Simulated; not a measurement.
# BeNa (doublet): PBE, BLYP, r2SCAN, B97M-V, PBE0, B3LYP, wB97M-V, B2PLYP over vertical spin and charge gaps, def2-QZVPP

Aim: run BeNa (doublet) with these functionals over vertical spin and charge gaps, and hold them against the top wave-function level at the same points.

Program: an electronic-structure code, Gaussian basis. Level of theory: def2-QZVPP, all electrons in the functionals, frozen cores in the correlation of double hybrids and RPA. These are calculated values, not measurements.

To be run: PBE, BLYP, r2SCAN, B97M-V, PBE0, B3LYP, wB97M-V, B2PLYP, at charge 0, doublet; charge 0, quartet; charge 1, singlet; charge 1, triplet.

2 further runs of the same task are left out: 2 set aside as unsound or not needed.

**1. The system**

The geometry is a PBE0/def2-TZVP stationary point (not a proven minimum).

2 atoms, charge 0, spin multiplicity 2.

Atoms are counted from 1 here; the program's logs count them from 0.

No contacts short enough for the rule that draws bonds.

No dispersion term is added; B97M-V, wB97M-V hold VV10 nonlocal correlation. B3LYP takes the VWN-RPA correlation.

The geometry shown and the zero of energy belong to the point charge 0, doublet. The yardstick, UCCSD(T), and other wave-function levels (R restricted, U unrestricted, valence and pair active spaces) come from earlier runs.

**2. PBE, charge 0, doublet**

Input file in.yaml:

```yaml
crystal:
  periodic: [false, false, false]
  atoms:
    - {symbol: Be, position_ang: [0.000000, 0.000000, 0.000000]}
    - {symbol: Na, position_ang: [0.000000, 0.000000, 2.901000]}
basis:
  gaussian: {orbitals: "def2-QZVPP.json"}
magnetization: {spin_polarized: true, initial_magnetization: 1}
hamiltonian: {xc: {name: PBE}}
output: {orbitals: {seedname: orbitals}}
```

Command:

```bash
$ dft run in.yaml --threads 1 --pin off --events-out ev --progress --plain --max-ram 2393MiB
```

The program printed, cut to the lines that bear on the results:

```text
Functional definition: PBE
  name "PBE"
  cite "Perdew, Burke & Ernzerhof, Phys. Rev. Lett. 77, 3865 (1996) doi:10.1103/PhysRevLett.77.3865"
  parent pbe
[...]
507 factors; their error is unknown
[...]
mean field -4811.35213622 eV, -176.8139297544 hartree, gradient 6.4e-6 eV, S^2 0.763857; 6 other end points of the search recorded, 0 dependent functions left out
reference -4811.35218297 eV, -176.8139314726 hartree; 8, 7 occupied and 86, 87 virtual orbitals, 507 factors
Total energy: -4811.35218297 eV, -176.8139314726 hartree
```

It took 3.3 s on 1 thread of Arm Neoverse V2, shared host.

From the report: ⟨S²⟩ of the determinant 0.764 (pure doublet: 0.75).

**3. PBE, charge 0, quartet**

Changes to in.yaml since step 2:

```diff
@@ -7,3 +7,3 @@
   gaussian: {orbitals: "def2-QZVPP.json"}
-magnetization: {spin_polarized: true, initial_magnetization: 1}
+magnetization: {spin_polarized: true, initial_magnetization: 3}
 hamiltonian: {xc: {name: PBE}}
```

Launched as before.

The program printed, cut to the lines that bear on the results:

```text
Functional definition: PBE
  name "PBE"
  cite "Perdew, Burke & Ernzerhof, Phys. Rev. Lett. 77, 3865 (1996) doi:10.1103/PhysRevLett.77.3865"
  parent pbe
[...]
507 factors; their error is unknown
[...]
mean field -4809.08015241 eV, -176.7304358896 hartree, gradient 1.0e-5 eV, S^2 3.750028; 11 other end points of the search recorded, 0 dependent functions left out
reference -4809.08020467 eV, -176.7304378100 hartree; 9, 6 occupied and 85, 88 virtual orbitals, 507 factors
Total energy: -4809.08020467 eV, -176.7304378100 hartree
```

It took 7 s on 1 thread of Arm Neoverse V2, shared host.

From the report: ⟨S²⟩ of the determinant 3.750 (pure quartet: 3.75).

From charge 0, doublet: +2.272 eV.

**4. PBE, charge 1, singlet**

Changes to in.yaml since step 3:

```diff
@@ -7,3 +7,4 @@
   gaussian: {orbitals: "def2-QZVPP.json"}
-magnetization: {spin_polarized: true, initial_magnetization: 3}
+total_charge: 1
+magnetization: {spin_polarized: true, initial_magnetization: 0}
 hamiltonian: {xc: {name: PBE}}
```

Same command.

The program printed, cut to the lines that bear on the results:

```text
Functional definition: PBE
  name "PBE"
  cite "Perdew, Burke & Ernzerhof, Phys. Rev. Lett. 77, 3865 (1996) doi:10.1103/PhysRevLett.77.3865"
  parent pbe
[...]
507 factors; their error is unknown
[...]
mean field -4806.06587268 eV, -176.6196631524 hartree, gradient 8.0e-6 eV, S^2 0.000000; 2 other end points of the search recorded, 0 dependent functions left out
reference -4806.06591342 eV, -176.6196646498 hartree; 7, 7 occupied and 87, 87 virtual orbitals, 507 factors
Total energy: -4806.06591342 eV, -176.6196646498 hartree
```

Run time: 1.9 s. Hardware: 1 thread of Arm Neoverse V2, shared host.

From the report: ⟨S²⟩ of the determinant 0.000 (pure singlet: 0.00).

From charge 0, doublet: +5.286 eV.

**5. PBE, charge 1, triplet**

Changes to in.yaml since step 4:

```diff
@@ -8,3 +8,3 @@
 total_charge: 1
-magnetization: {spin_polarized: true, initial_magnetization: 0}
+magnetization: {spin_polarized: true, initial_magnetization: 2}
 hamiltonian: {xc: {name: PBE}}
```

The command is unchanged.

The program printed, cut to the lines that bear on the results:

```text
Functional definition: PBE
  name "PBE"
  cite "Perdew, Burke & Ernzerhof, Phys. Rev. Lett. 77, 3865 (1996) doi:10.1103/PhysRevLett.77.3865"
  parent pbe
[...]
507 factors; their error is unknown
[...]
mean field -4803.97419512 eV, -176.5427954202 hartree, gradient 1.8e-5 eV, S^2 2.000014; 4 other end points of the search recorded, 0 dependent functions left out
reference -4803.97425909 eV, -176.5427977710 hartree; 8, 6 occupied and 86, 88 virtual orbitals, 507 factors
Total energy: -4803.97425909 eV, -176.5427977710 hartree
```

Wall time 3 s (1 thread of Arm Neoverse V2, shared host).

From the report: ⟨S²⟩ of the determinant 2.000 (pure triplet: 2.00).

From charge 0, doublet: +7.378 eV.

**6. BLYP, charge 0, doublet**

Input file in.yaml:

```yaml
crystal:
  periodic: [false, false, false]
  atoms:
    - {symbol: Be, position_ang: [0.000000, 0.000000, 0.000000]}
    - {symbol: Na, position_ang: [0.000000, 0.000000, 2.901000]}
basis:
  gaussian: {orbitals: "def2-QZVPP.json"}
magnetization: {spin_polarized: true, initial_magnetization: 1}
hamiltonian: {xc: {name: BLYP}}
```

Launched as before.

The program printed, cut to the lines that bear on the results:

```text
Functional definition: BLYP
  name "BLYP"
  cite "Becke, Phys. Rev. A 38, 3098 (1988) doi:10.1103/PhysRevA.38.3098"
  cite "Lee, Yang & Parr, Phys. Rev. B 37, 785 (1988) doi:10.1103/PhysRevB.37.785"
[...]
507 factors; their error is unknown
[...]
mean field -4815.32018506 eV, -176.9597528597 hartree, gradient 7.9e-6 eV, S^2 0.760044; 4 other end points of the search recorded, 0 dependent functions left out
reference -4815.32044120 eV, -176.9597622727 hartree; 8, 7 occupied and 86, 87 virtual orbitals, 507 factors
Total energy: -4815.32044120 eV, -176.9597622727 hartree
```

Wall time 4.7 s (1 thread of Arm Neoverse V2, shared host).

From the report: ⟨S²⟩ of the determinant 0.760 (pure doublet: 0.75).

**7. BLYP, charge 0, quartet**

Changes to in.yaml since step 6:

```diff
@@ -7,3 +7,3 @@
   gaussian: {orbitals: "def2-QZVPP.json"}
-magnetization: {spin_polarized: true, initial_magnetization: 1}
+magnetization: {spin_polarized: true, initial_magnetization: 3}
 hamiltonian: {xc: {name: BLYP}}
```

Same command.

The program printed, cut to the lines that bear on the results:

```text
Functional definition: BLYP
  name "BLYP"
  cite "Becke, Phys. Rev. A 38, 3098 (1988) doi:10.1103/PhysRevA.38.3098"
  cite "Lee, Yang & Parr, Phys. Rev. B 37, 785 (1988) doi:10.1103/PhysRevB.37.785"
[...]
507 factors; their error is unknown
[...]
mean field -4812.81177838 eV, -176.8675706145 hartree, gradient 4.4e-6 eV, S^2 3.750008; 12 other end points of the search recorded, 0 dependent functions left out
reference -4812.81209220 eV, -176.8675821471 hartree; 9, 6 occupied and 85, 88 virtual orbitals, 507 factors
Total energy: -4812.81209220 eV, -176.8675821471 hartree
```

Run time: 9 s. Hardware: 1 thread of Arm Neoverse V2, shared host.

From the report: ⟨S²⟩ of the determinant 3.750 (pure quartet: 3.75).

From charge 0, doublet: +2.508 eV.

**8. BLYP, charge 1, singlet**

Changes to in.yaml since step 7:

```diff
@@ -7,3 +7,4 @@
   gaussian: {orbitals: "def2-QZVPP.json"}
-magnetization: {spin_polarized: true, initial_magnetization: 3}
+total_charge: 1
+magnetization: {spin_polarized: true, initial_magnetization: 0}
 hamiltonian: {xc: {name: BLYP}}
```

The command is unchanged.

The program printed, cut to the lines that bear on the results:

```text
Functional definition: BLYP
  name "BLYP"
  cite "Becke, Phys. Rev. A 38, 3098 (1988) doi:10.1103/PhysRevA.38.3098"
  cite "Lee, Yang & Parr, Phys. Rev. B 37, 785 (1988) doi:10.1103/PhysRevB.37.785"
[...]
507 factors; their error is unknown
[...]
mean field -4810.12016673 eV, -176.7686557106 hartree, gradient 3.7e-5 eV, S^2 0.000000; 2 other end points of the search recorded, 0 dependent functions left out
reference -4810.12044515 eV, -176.7686659425 hartree; 7, 7 occupied and 87, 87 virtual orbitals, 507 factors
Total energy: -4810.12044515 eV, -176.7686659425 hartree
```

It took 3 s on 1 thread of Arm Neoverse V2, shared host.

From the report: ⟨S²⟩ of the determinant 0.000 (pure singlet: 0.00).

From charge 0, doublet: +5.200 eV.

**9. BLYP, charge 1, triplet**

Changes to in.yaml since step 8:

```diff
@@ -8,3 +8,3 @@
 total_charge: 1
-magnetization: {spin_polarized: true, initial_magnetization: 0}
+magnetization: {spin_polarized: true, initial_magnetization: 2}
 hamiltonian: {xc: {name: BLYP}}
```

Launched as before.

The program printed, cut to the lines that bear on the results:

```text
Functional definition: BLYP
  name "BLYP"
  cite "Becke, Phys. Rev. A 38, 3098 (1988) doi:10.1103/PhysRevA.38.3098"
  cite "Lee, Yang & Parr, Phys. Rev. B 37, 785 (1988) doi:10.1103/PhysRevB.37.785"
[...]
507 factors; their error is unknown
[...]
mean field -4807.90488156 eV, -176.6872454824 hartree, gradient 2.8e-5 eV, S^2 2.000009; 4 other end points of the search recorded, 0 dependent functions left out
reference -4807.90523720 eV, -176.6872585520 hartree; 8, 6 occupied and 86, 88 virtual orbitals, 507 factors
Total energy: -4807.90523720 eV, -176.6872585520 hartree
```

Run time: 3.4 s. Hardware: 1 thread of Arm Neoverse V2, shared host.

From the report: ⟨S²⟩ of the determinant 2.000 (pure triplet: 2.00).

From charge 0, doublet: +7.415 eV.

**10. r2SCAN, charge 0, doublet**

Input file in.yaml:

```yaml
crystal:
  periodic: [false, false, false]
  atoms:
    - {symbol: Be, position_ang: [0.000000, 0.000000, 0.000000]}
    - {symbol: Na, position_ang: [0.000000, 0.000000, 2.901000]}
basis:
  gaussian: {orbitals: "def2-QZVPP.json"}
magnetization: {spin_polarized: true, initial_magnetization: 1}
hamiltonian: {xc: {name: r2SCAN}}
```

Launched as before.

The program printed, cut to the lines that bear on the results:

```text
Functional definition: r2SCAN
  name "r2SCAN"
  cite "Furness, Kaplan, Ning, Perdew & Sun, J. Phys. Chem. Lett. 11, 8208 (2020) doi:10.1021/acs.jpclett.0c02405"
  cite "Furness, Kaplan, Ning, Perdew & Sun, J. Phys. Chem. Lett. 11, 9248 (2020) doi:10.1021/acs.jpclett.0c03077"
  parent r2scan
[...]
507 factors; their error is unknown
[...]
mean field -4814.17662569 eV, -176.9177278279 hartree, gradient 1.4e-5 eV, S^2 0.789908; 6 other end points of the search recorded, 0 dependent functions left out
reference -4814.17665838 eV, -176.9177290294 hartree; 8, 7 occupied and 86, 87 virtual orbitals, 507 factors
Total energy: -4814.17665838 eV, -176.9177290294 hartree
```

Wall time 14 s (1 thread of Arm Neoverse V2, shared host).

From the report: ⟨S²⟩ of the determinant 0.790 (pure doublet: 0.75).

**11. r2SCAN, charge 0, quartet**

Changes to in.yaml since step 10:

```diff
@@ -7,3 +7,3 @@
   gaussian: {orbitals: "def2-QZVPP.json"}
-magnetization: {spin_polarized: true, initial_magnetization: 1}
+magnetization: {spin_polarized: true, initial_magnetization: 3}
 hamiltonian: {xc: {name: r2SCAN}}
```

Same command.

The program printed, cut to the lines that bear on the results:

```text
Functional definition: r2SCAN
  name "r2SCAN"
  cite "Furness, Kaplan, Ning, Perdew & Sun, J. Phys. Chem. Lett. 11, 8208 (2020) doi:10.1021/acs.jpclett.0c02405"
  cite "Furness, Kaplan, Ning, Perdew & Sun, J. Phys. Chem. Lett. 11, 9248 (2020) doi:10.1021/acs.jpclett.0c03077"
  parent r2scan
[...]
507 factors; their error is unknown
[...]
mean field -4812.12388989 eV, -176.8422911787 hartree, gradient 7.7e-6 eV, S^2 3.750069; 14 other end points of the search recorded, 0 dependent functions left out
reference -4812.12391928 eV, -176.8422922586 hartree; 9, 6 occupied and 85, 88 virtual orbitals, 507 factors
Total energy: -4812.12391928 eV, -176.8422922586 hartree
```

Wall time 18 s (1 thread of Arm Neoverse V2, shared host).

From the report: ⟨S²⟩ of the determinant 3.750 (pure quartet: 3.75).

From charge 0, doublet: +2.053 eV.

**12. r2SCAN, charge 1, singlet**

Changes to in.yaml since step 11:

```diff
@@ -7,3 +7,4 @@
   gaussian: {orbitals: "def2-QZVPP.json"}
-magnetization: {spin_polarized: true, initial_magnetization: 3}
+total_charge: 1
+magnetization: {spin_polarized: true, initial_magnetization: 0}
 hamiltonian: {xc: {name: r2SCAN}}
```

Launched as before.

The program printed, cut to the lines that bear on the results:

```text
Functional definition: r2SCAN
  name "r2SCAN"
  cite "Furness, Kaplan, Ning, Perdew & Sun, J. Phys. Chem. Lett. 11, 8208 (2020) doi:10.1021/acs.jpclett.0c02405"
  cite "Furness, Kaplan, Ning, Perdew & Sun, J. Phys. Chem. Lett. 11, 9248 (2020) doi:10.1021/acs.jpclett.0c03077"
  parent r2scan
[...]
507 factors; their error is unknown
[...]
mean field -4809.00041788 eV, -176.7275056994 hartree, gradient 7.4e-6 eV, S^2 0.000000; 2 other end points of the search recorded, 0 dependent functions left out
reference -4809.00043635 eV, -176.7275063782 hartree; 7, 7 occupied and 87, 87 virtual orbitals, 507 factors
Total energy: -4809.00043635 eV, -176.7275063782 hartree
```

It took 7 s on 1 thread of Arm Neoverse V2, shared host.

From the report: ⟨S²⟩ of the determinant 0.000 (pure singlet: 0.00).

From charge 0, doublet: +5.176 eV.

**13. r2SCAN, charge 1, triplet**

Changes to in.yaml since step 12:

```diff
@@ -8,3 +8,3 @@
 total_charge: 1
-magnetization: {spin_polarized: true, initial_magnetization: 0}
+magnetization: {spin_polarized: true, initial_magnetization: 2}
 hamiltonian: {xc: {name: r2SCAN}}
```

Launched as before.

The program printed, cut to the lines that bear on the results:

```text
Functional definition: r2SCAN
  name "r2SCAN"
  cite "Furness, Kaplan, Ning, Perdew & Sun, J. Phys. Chem. Lett. 11, 8208 (2020) doi:10.1021/acs.jpclett.0c02405"
  cite "Furness, Kaplan, Ning, Perdew & Sun, J. Phys. Chem. Lett. 11, 9248 (2020) doi:10.1021/acs.jpclett.0c03077"
  parent r2scan
[...]
507 factors; their error is unknown
[...]
mean field -4807.08125866 eV, -176.6569778992 hartree, gradient 1.2e-5 eV, S^2 2.000041; 5 other end points of the search recorded, 0 dependent functions left out
reference -4807.08128236 eV, -176.6569787701 hartree; 8, 6 occupied and 86, 88 virtual orbitals, 507 factors
Total energy: -4807.08128236 eV, -176.6569787701 hartree
```

Wall time 7.5 s (1 thread of Arm Neoverse V2, shared host).

From the report: ⟨S²⟩ of the determinant 2.000 (pure triplet: 2.00).

From charge 0, doublet: +7.095 eV.

(Part 1 of 3 ends here.)
